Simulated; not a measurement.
# SiH3O (quartet): one geometry, many settings

Aim: run SiH3O (quartet) at one geometry under a spread of methods and options, and see what each costs and gives.

Method: the settings change from run to run; program: unnamed code, Gaussian basis.

23 further runs of the same task are left out: 3 for a known fault of the program, 9 that didn't finish, 11 set aside as unsound or not needed.

## (1) The geometry

The geometry is a PBE0/def2-TZVP stationary point (not a proven minimum) of the parent state, kept for this charge and spin.

5 atoms, charge 0, spin multiplicity 4.

Atoms are counted from 1 here; the program's logs count them from 0.

Bond lengths: Si1–O2 1.657 Å, Si1–H3 1.493 Å, Si1–H4 1.485 Å, Si1–H5 1.485 Å. Angles: O2–Si1–H3 100.6°, O2–Si1–H4 112.5°, O2–Si1–H5 112.5°, H3–Si1–H4 110.4°, H3–Si1–H5 110.4°, H4–Si1–H5 110.2°.

## (2) HF/cc-pVDZ

Contents of in.yaml:

```yaml
crystal:
  periodic: [false, false, false]
  atoms:
    - {symbol: Si, position_ang: [0.004053, 0.000000, 0.532729]}
    - {symbol: O, position_ang: [-0.021964, 0.000002, -1.124355]}
    - {symbol: H, position_ang: [1.476262, -0.000114, 0.783135]}
    - {symbol: H, position_ang: [-0.620188, 1.217950, 1.110025]}
    - {symbol: H, position_ang: [-0.620376, -1.217854, 1.110025]}
basis:
  gaussian: {orbitals: cc-pVDZ, point_charges: [{charge: -1.00, position_ang: [5.645, 0.760, 0.453]}]}
magnetization: {spin_polarized: true, initial_magnetization: 3}
hamiltonian: {xc: hf}
output: {orbitals: {seedname: orbitals}}
```

Launch:

```bash
dft run in.yaml --threads 1 --pin off --events-out ev --progress --plain --max-ram 2393MiB
```

Log:

```text
Functional definition: HF
  name "HF"
  cite "Fock, Z. Phys. 61, 126 (1930) doi:10.1007/BF01340294"
  parent pbe
  exchange = exact_x
  correlation = 0
440 factors; integrals over basis functions are off by at most 1.1e-3 eV
mean field evaluation 1: about -9936.1752 eV, gradient 1.3e1 eV
mean field evaluation 2: about -9936.2281 eV, gradient 1.3e1 eV
mean field evaluation 4: about -9938.4695 eV, gradient 4.4e0 eV
mean field evaluation 8: about -9938.9930 eV, gradient 6.6e-1 eV
mean field evaluation 16: about -9939.0242 eV, gradient 1.5e-5 eV
mean field evaluation 32: about -9932.2527 eV, gradient 1.9e1 eV
mean field evaluation 64: about -9937.4519 eV, gradient 1.6e0 eV
mean field evaluation 96: about -9921.9721 eV, gradient 3.2e1 eV
mean field -9939.02424710 eV, -365.2524041683 hartree, gradient 1.7e-5 eV, S^2 3.768604; 1 other end points of the search recorded, 0 dependent functions left out
reference -9939.02424710 eV, -365.2524041683 hartree; 14, 11 occupied and 33, 36 virtual orbitals, 440 factors
Total energy: -9939.02424710 eV, -365.2524041683 hartree
```

Run time: 0.72 s. Hardware: 1 thread of Arm Neoverse V2, shared host.

From the report: ⟨S²⟩ of the determinant 3.769 (pure quartet: 3.75).

## (3) MP2 on UHF/cc-pVDZ

Changes to in.yaml since step 2:

```diff
@@ -9,5 +9,4 @@
 basis:
-  gaussian: {orbitals: cc-pVDZ, point_charges: [{charge: -1.00, position_ang: [5.645, 0.760, 0.453]}]}
+  gaussian: {orbitals: cc-pVDZ}
 magnetization: {spin_polarized: true, initial_magnetization: 3}
-hamiltonian: {xc: hf}
-output: {orbitals: {seedname: orbitals}}
+correlation: {method: mp2, electrons: outside_noble_gas}
```

The command is unchanged.

Log, shortened:

```text
Functional definition: HF
  name "HF"
  cite "Fock, Z. Phys. 61, 126 (1930) doi:10.1007/BF01340294"
  parent pbe
[...]
440 factors; integrals over basis functions are off by at most 1.1e-3 eV
[...]
mean field -9938.95415986 eV, -365.2498285097 hartree, gradient 3.4e-6 eV, S^2 3.767452; 5 other end points of the search recorded, 0 dependent functions left out
6 core orbitals not correlated: weight in the atoms' cores, before any rotation towards them, 1.000 or more for the frozen orbitals, at most 0.000 for the correlated occupied ones
reference -9938.95415986 eV, -365.2498285097 hartree; 8, 5 occupied and 33, 36 virtual orbitals, 440 factors
second order -6.11965975 eV of doubles, -0.00000000 eV of singles
Total energy: -9945.07381961 eV, -365.4747218576 hartree
```

Run time: 0.78 s. Hardware: 1 thread of Arm Neoverse V2, shared host.

From the report: ⟨S²⟩ of the determinant 3.767 (pure quartet: 3.75).

## (4) CISD/STO-3G

Changes to in.yaml since step 3:

```diff
@@ -9,4 +9,6 @@
 basis:
-  gaussian: {orbitals: cc-pVDZ}
-magnetization: {spin_polarized: true, initial_magnetization: 3}
-correlation: {method: mp2, electrons: outside_noble_gas}
+  gaussian: {orbitals: STO-3G}
+magnetization: {spin_polarized: false, initial_magnetization: 3}
+correlation: {active_space: {ras: {orbitals: [11, 3, 3], electrons: 25, max_holes: 2, max_particles: 2}, fixed_orbitals: true}}
+accuracy: high
+output: {forces: true}
```

Same command.

Log, shortened:

```text
Functional definition: HF
  name "HF"
  cite "Fock, Z. Phys. 61, 126 (1930) doi:10.1007/BF01340294"
  parent pbe
[...]
292 factors; integrals over basis functions are off by at most 3.4e-8 eV
[...]
mean field -9819.05024017 eV, -360.8434407348 hartree, gradient 2.5e-8 eV, S^2 3.750000; 1 other end points of the search recorded, 0 dependent functions left out
reference -9819.05024017 eV, -360.8434407348 hartree; 14, 11 occupied and 3, 6 virtual orbitals, 292 factors
state -9820.80835252 eV, -360.9080501722 hartree
[...]
Total energy: -9820.80835252 eV, -360.9080501722 hartree
Atom 0 at     0.004053     0.000000     0.532729 Å, force    -1.891909     0.000145    15.309335 eV/Å
Atom 1 at    -0.021964     0.000002    -1.124355 Å, force     1.294804    -0.000099   -18.457796 eV/Å
Atom 2 at     1.476262    -0.000114     0.783135 Å, force    -1.032351     0.000080     0.010518 eV/Å
Atom 3 at    -0.620188     1.217950     1.110025 Å, force     0.814719    -0.117282     1.568972 eV/Å
Atom 4 at    -0.620376    -1.217854     1.110025 Å, force     0.814737     0.117156     1.568972 eV/Å
Dipole moment:     0.065265    -0.000005    -0.422770 e Å
```

It took 0.54 s on 1 thread of Arm Neoverse V2, shared host.

From the report: 7,499 determinants.

## (5) HF/def2-SVP

Changes to in.yaml since step 4:

```diff
@@ -9,6 +9,6 @@
 basis:
-  gaussian: {orbitals: STO-3G}
+  gaussian: {orbitals: def2-SVP}
 magnetization: {spin_polarized: false, initial_magnetization: 3}
-correlation: {active_space: {ras: {orbitals: [11, 3, 3], electrons: 25, max_holes: 2, max_particles: 2}, fixed_orbitals: true}}
+hamiltonian: {xc: hf, pseudopotentials: {relativity: scalar}}
 accuracy: high
-output: {forces: true}
+output: {forces: true, orbitals: {seedname: orbitals}}
```

The command is unchanged.

Log, shortened:

```text
Functional definition: HF
  name "HF"
  cite "Fock, Z. Phys. 61, 126 (1930) doi:10.1007/BF01340294"
  parent pbe
[...]
951 factors; integrals over basis functions are off by at most 3.8e-9 eV
[...]
mean field -9950.49824041 eV, -365.6740656452 hartree, gradient 4.5e-8 eV, S^2 3.750000; 1 other end points of the search recorded, 0 dependent functions left out
[...]
reference -9950.49824041 eV, -365.6740656452 hartree; 14, 11 occupied and 33, 36 virtual orbitals, 951 factors
Total energy: -9950.49824041 eV, -365.6740656452 hartree
Relativity: scalar
Atom 0 at     0.004053     0.000000     0.532729 Å, force    -1.116260     0.000086     9.951647 eV/Å
Atom 1 at    -0.021964     0.000002    -1.124355 Å, force     0.726977    -0.000056    -8.199217 eV/Å
Atom 2 at     1.476262    -0.000114     0.783135 Å, force    -0.089306     0.000007    -1.077086 eV/Å
Atom 3 at    -0.620188     1.217950     1.110025 Å, force     0.239287    -0.099239    -0.337672 eV/Å
Atom 4 at    -0.620376    -1.217854     1.110025 Å, force     0.239302     0.099202    -0.337672 eV/Å
Dipole moment:     0.092769    -0.000007    -0.530102 e Å
```

Run time: 2 s. Hardware: 1 thread of Arm Neoverse V2, shared host.

## (6) NEVPT2(7,6)/6-31G*

Changes to in.yaml since step 5:

```diff
@@ -9,6 +9,4 @@
 basis:
-  gaussian: {orbitals: def2-SVP}
+  gaussian: {orbitals: "6-31G*"}
 magnetization: {spin_polarized: false, initial_magnetization: 3}
-hamiltonian: {xc: hf, pseudopotentials: {relativity: scalar}}
-accuracy: high
-output: {forces: true, orbitals: {seedname: orbitals}}
+correlation: {method: sc_nevpt2, electrons: valence, active_space: {window: {electrons: 7, orbitals: 6}}}
```

The command is unchanged.

Log, shortened:

```text
Functional definition: HF
  name "HF"
  cite "Fock, Z. Phys. 61, 126 (1930) doi:10.1007/BF01340294"
  parent pbe
[...]
387 factors; integrals over basis functions are off by at most 1.3e-3 eV
[...]
mean field -9938.28672370 eV, -365.2253006832 hartree, gradient 1.7e-6 eV, S^2 3.750000; 8 other end points of the search recorded, 0 dependent functions left out
reference -9938.28672370 eV, -365.2253006832 hartree; 14, 11 occupied and 26, 29 virtual orbitals, 387 factors
state -9938.76036407 eV, -365.2427066457 hartree
state -9938.76036407 eV, -365.2427066457 hartree; corrected -9943.77110336 eV, -365.4268479183 hartree
state -9938.75831095 eV, -365.2426311951 hartree
state -9938.75831095 eV, -365.2426311951 hartree; corrected -9943.65559321 eV, -365.4226029987 hartree
state -9938.76036407 eV, -365.2427066457 hartree; corrected -9943.77110336 eV, -365.4268479183 hartree
state -9938.73761229 eV, -365.2418705334 hartree
state -9938.73761229 eV, -365.2418705334 hartree; corrected -9943.80821223 eV, -365.4282116442 hartree
state -9938.73761229 eV, -365.2418705334 hartree; corrected -9943.80821223 eV, -365.4282116442 hartree
the orbitals are reached from a further start. From the first start the search ends at -9938.76036150 eV, -365.2427065515 hartree
WARN: the results are in doubt because another end's mean lies 0.023 eV lower, and its corrected mean 0.037 eV higher
Total energy: -9943.80821223 eV, -365.4282116442 hartree
In doubt: another end's mean lies 0.023 eV lower, and its corrected mean 0.037 eV higher
```

It took 3.7 s on 1 thread of Arm Neoverse V2, shared host.

From the report: 90 determinants; active occupations 2.00, 1.98, 1.00, 1.00, 1.00, 0.02. The program marks this result as in doubt; its last lines say why.

## (7) BCCD on UHF/cc-pVDZ

Changes to in.yaml since step 6:

```diff
@@ -9,4 +9,4 @@
 basis:
-  gaussian: {orbitals: "6-31G*"}
-magnetization: {spin_polarized: false, initial_magnetization: 3}
-correlation: {method: sc_nevpt2, electrons: valence, active_space: {window: {electrons: 7, orbitals: 6}}}
+  gaussian: {orbitals: cc-pVDZ}
+magnetization: {spin_polarized: true, initial_magnetization: 3}
+correlation: {method: bccd, electrons: outside_noble_gas}
```

Launched as before.

Log, shortened:

```text
Functional definition: HF
  name "HF"
  cite "Fock, Z. Phys. 61, 126 (1930) doi:10.1007/BF01340294"
  parent pbe
[...]
440 factors; integrals over basis functions are off by at most 1.1e-3 eV
[...]
mean field -9938.95415986 eV, -365.2498285097 hartree, gradient 3.4e-6 eV, S^2 3.767452; 12 other end points of the search recorded, 0 dependent functions left out
determinant -9938.95415986 eV, -365.2498285097 hartree, with singles and doubles -9946.51721968 eV, -365.5277658316 hartree
determinant -9937.46757614 eV, -365.1951975657 hartree, with singles and doubles -9944.78703029 eV, -365.4641825444 hartree
determinant -9937.17861811 eV, -365.1845785541 hartree, with singles and doubles -9944.65108205 eV, -365.4591865388 hartree
determinant -9937.02685047 eV, -365.1790011959 hartree, with singles and doubles -9944.64762173 eV, -365.4590593743 hartree
[...]
determinant -9936.94956499 eV, -365.1761610069 hartree, with singles and doubles -9944.80202829 eV, -365.4647337108 hartree
determinant -9936.91970869 eV, -365.1750638082 hartree, with singles and doubles -9944.62132146 eV, -365.4580928571 hartree
determinant -9936.82308182 eV, -365.1715128362 hartree, with singles and doubles -9944.35238749 eV, -365.4482097160 hartree
determinant -9936.04684582 eV, -365.1429866894 hartree, with singles and doubles -9943.43984097 eV, -365.4146742499 hartree
6 core orbitals not correlated: weight in the atoms' cores, before any rotation towards them, 1.000 or more for the frozen orbitals, at most 0.000 for the correlated occupied ones
reference -9938.95415986 eV, -365.2498285097 hartree; 8, 5 occupied and 33, 36 virtual orbitals, 440 factors
second order -6.11965975 eV of doubles, -0.00000000 eV of singles
cycle   1  -7.48294756 eV  change    8.0e-2 eV  update   6.7e-2
[...]
cycle  18  -7.50606125 eV  change   -2.4e-6 eV  update   9.4e-6
Total energy: -9946.46022111 eV, -365.5256711729 hartree
```

It took 6.5 s on 1 thread of Arm Neoverse V2, shared host.

From the report: ⟨S²⟩ of the determinant 3.767 (pure quartet: 3.75); correlation -7.5061 eV; largest double amplitude 0.07.

## (8) CCSD on UHF/cc-pVDZ

Changes to in.yaml since step 7:

```diff
@@ -11,2 +11,2 @@
 magnetization: {spin_polarized: true, initial_magnetization: 3}
-correlation: {method: bccd, electrons: outside_noble_gas}
+correlation: {method: ccsd, electrons: valence}
```

Launched as before.

Log, shortened:

```text
Functional definition: HF
  name "HF"
  cite "Fock, Z. Phys. 61, 126 (1930) doi:10.1007/BF01340294"
  parent pbe
[...]
440 factors; integrals over basis functions are off by at most 1.1e-3 eV
[...]
mean field -9938.95415986 eV, -365.2498285097 hartree, gradient 3.4e-6 eV, S^2 3.767452; 12 other end points of the search recorded, 0 dependent functions left out
determinant -9938.95415986 eV, -365.2498285097 hartree, with singles and doubles -9946.51721968 eV, -365.5277658316 hartree
determinant -9937.46757614 eV, -365.1951975657 hartree, with singles and doubles -9944.78703029 eV, -365.4641825444 hartree
determinant -9937.17861811 eV, -365.1845785541 hartree, with singles and doubles -9944.65108205 eV, -365.4591865388 hartree
determinant -9937.02685047 eV, -365.1790011959 hartree, with singles and doubles -9944.64762173 eV, -365.4590593743 hartree
[...]
determinant -9936.94956499 eV, -365.1761610069 hartree, with singles and doubles -9944.80202829 eV, -365.4647337108 hartree
determinant -9936.91970869 eV, -365.1750638082 hartree, with singles and doubles -9944.62132146 eV, -365.4580928571 hartree
determinant -9936.82308182 eV, -365.1715128362 hartree, with singles and doubles -9944.35238749 eV, -365.4482097160 hartree
determinant -9936.04684582 eV, -365.1429866894 hartree, with singles and doubles -9943.43984097 eV, -365.4146742499 hartree
6 core orbitals not correlated: weight in the atoms' cores, before any rotation towards them, 1.000 or more for the frozen orbitals, at most 0.000 for the correlated occupied ones
reference -9938.95415986 eV, -365.2498285097 hartree; 8, 5 occupied and 33, 36 virtual orbitals, 440 factors
second order -6.11965975 eV of doubles, -0.00000000 eV of singles
cycle   1  -7.56614632 eV  change   -3.1e-3 eV  update   5.4e-3
[...]
cycle  15  -7.58059068 eV  change    2.2e-6 eV  update   2.3e-6
Total energy: -9946.53475054 eV, -365.5284100790 hartree
```

Wall time 6 s (1 thread of Arm Neoverse V2, shared host).

From the report: ⟨S²⟩ of the determinant 3.767 (pure quartet: 3.75); correlation -7.5806 eV; T1 0.077; largest double amplitude 0.06.

## (9) CCSD(T)/cc-pVDZ

Changes to in.yaml since step 8:

```diff
@@ -10,3 +10,6 @@
   gaussian: {orbitals: cc-pVDZ}
-magnetization: {spin_polarized: true, initial_magnetization: 3}
-correlation: {method: ccsd, electrons: valence}
+magnetization: {spin_polarized: false, initial_magnetization: 3}
+hamiltonian: {xc: {name: PBE0}}
+correlation: {method: ccsd_t, electrons: outside_noble_gas}
+scf: {lower_state_search: off}
+output: {forces: true}
```

Launched as before.

Log, shortened:

```text
Functional definition: PBE0
  name "PBE0"
  cite "Adamo & Barone, J. Chem. Phys. 110, 6158 (1999) doi:10.1063/1.478522"
  cite "Perdew, Burke & Ernzerhof, Phys. Rev. Lett. 77, 3865 (1996) doi:10.1103/PhysRevLett.77.3865"
  parent pbe
[...]
440 factors; integrals over basis functions are off by at most 1.1e-3 eV
[...]
mean field -9959.25353576 eV, -365.9958168146 hartree, gradient 1.1e-6 eV, S^2 3.750000; 0 other end points of the search recorded, 0 dependent functions left out
6 core orbitals not correlated: weight in the atoms' cores, before any rotation towards them, 1.000 or more for the frozen orbitals, at most 0.000 for the correlated occupied ones
reference -9937.41625807 eV, -365.1933116613 hartree; 8, 5 occupied and 33, 36 virtual orbitals, 440 factors
second order -8.16606010 eV of doubles, -0.73543395 eV of singles
cycle   1  -8.36459336 eV  change    2.1e-1 eV  update   1.5e-1
[...]
cycle  20  -8.96796713 eV  change   -2.3e-8 eV  update   3.5e-7
perturbative correction -0.36902613 eV, -0.0135614600 hartree
WARN: these amplitudes may be one of several solutions (largest doubles amplitude 0.07, level shift 1.11 eV)
[...]
Total energy: -9946.75325132 eV, -365.5364398346 hartree
Atom 0 at     0.004053     0.000000     0.532729 Å, force    -1.088252     0.000084     5.857342 eV/Å
Atom 1 at    -0.021964     0.000002    -1.124355 Å, force     0.585845    -0.000045    -4.361745 eV/Å
Atom 2 at     1.476262    -0.000114     0.783135 Å, force     0.968049    -0.000075    -0.975147 eV/Å
Atom 3 at    -0.620188     1.217950     1.110025 Å, force    -0.232790     0.404857    -0.260225 eV/Å
Atom 4 at    -0.620376    -1.217854     1.110025 Å, force    -0.232852    -0.404821    -0.260225 eV/Å
Dipole moment:     0.074296    -0.000006    -0.101000 e Å
Checks for a lower state left out: starts, cluster_reference, orbital_swaps, neighbouring_geometries, increment
```

It took 7.5 s on 1 thread of Arm Neoverse V2, shared host.

From the report: correlation -9.3370 eV; T1 0.023; largest double amplitude 0.07. The orbitals are Kohn-Sham ones, so correlation energy and T1 don't compare with those on Hartree-Fock orbitals. The report flags that the cluster equations may have other roots.

## (10) MP2 on UHF/cc-pVDZ

Contents of in.yaml:

```yaml
crystal:
  periodic: [false, false, false]
  atoms:
    - {symbol: Si, position_ang: [0.004053, 0.000000, 0.532729]}
    - {symbol: O, position_ang: [-0.021964, 0.000002, -1.124355]}
    - {symbol: H, position_ang: [1.476262, -0.000114, 0.783135]}
    - {symbol: H, position_ang: [-0.620188, 1.217950, 1.110025]}
    - {symbol: H, position_ang: [-0.620376, -1.217854, 1.110025]}
basis:
  gaussian: {orbitals: cc-pVDZ, fitting: {mean_field: def2-universal-jkfit}}
magnetization: {spin_polarized: true, initial_magnetization: 3}
correlation: {method: mp2, electrons: outside_noble_gas}
accuracy: high
```

Launched as before.

Log:

```text
Functional definition: HF
  name "HF"
  cite "Fock, Z. Phys. 61, 126 (1930) doi:10.1007/BF01340294"
  parent pbe
  exchange = exact_x
  correlation = 0
259 factors; integrals over basis functions are off by at most 3.5e-1 eV
mean field evaluation 1: about -9936.3346 eV, gradient 1.2e1 eV
mean field evaluation 2: about -9937.8277 eV, gradient 1.2e1 eV
mean field evaluation 4: about -9938.7971 eV, gradient 1.8e0 eV
mean field evaluation 8: about -9938.9535 eV, gradient 1.5e-2 eV
mean field evaluation 16: about -9937.4664 eV, gradient 7.6e-7 eV
mean field evaluation 32: about -9937.2392 eV, gradient 2.5e0 eV
mean field -9938.95347501 eV, -365.2498033419 hartree, gradient 2.1e-8 eV, S^2 3.767447; 7 other end points of the search recorded, 0 dependent functions left out
6 core orbitals not correlated: weight in the atoms' cores, before any rotation towards them, 1.000 or more for the frozen orbitals, at most 0.000 for the correlated occupied ones
reference -9938.95347501 eV, -365.2498033419 hartree; 8, 5 occupied and 33, 36 virtual orbitals, 259 factors
second order -6.11269394 eV of doubles, -0.00000000 eV of singles
Total energy: -9945.06616894 eV, -365.4744407007 hartree
```

Wall time 0.63 s (1 thread of Arm Neoverse V2, shared host).

From the report: ⟨S²⟩ of the determinant 3.767 (pure quartet: 3.75).

## (11) All runs side by side

 † marks a result that the program doubts.

| level | correlated | functions | energy (eV) | time |
| --- | --- | --- | --- | --- |
| HF/cc-pVDZ (beside a point charge) |  | 47 | -9939.0242 | 0.72 s |
| MP2 on UHF/cc-pVDZ | outside noble gas | 47 | -9945.0738 | 0.78 s |
| CISD/STO-3G | all | 17 | -9820.8084 | 0.54 s |
| HF/def2-SVP (relativity set) |  | 47 | -9950.4982 | 2 s |
| NEVPT2(7,6)/6-31G* † | valence | 40 | -9943.8082 | 3.7 s |
| BCCD on UHF/cc-pVDZ | outside noble gas | 47 | -9946.4602 | 6.5 s |
| CCSD on UHF/cc-pVDZ | valence | 47 | -9946.5348 | 6 s |
| CCSD(T)/cc-pVDZ (on PBE0 orbitals) † | outside noble gas | 47 | -9946.7533 | 7.5 s |
| MP2 on UHF/cc-pVDZ | outside noble gas | 47 | -9945.0662 | 0.63 s |

## (12) Results

| quantity | value |
| --- | --- |
| runs | 9 |
| quickest | CISD/STO-3G, 0.54 s |
| slowest | CCSD(T)/cc-pVDZ (on PBE0 orbitals) †, 7.5 s |

**Reading.** Total energies in different bases, with other cores or another treatment of relativity can't be set against each other. CCSD(T)/cc-pVDZ (on PBE0 orbitals) † took 14 times as long as CISD/STO-3G; the jobs differ in more than the method.
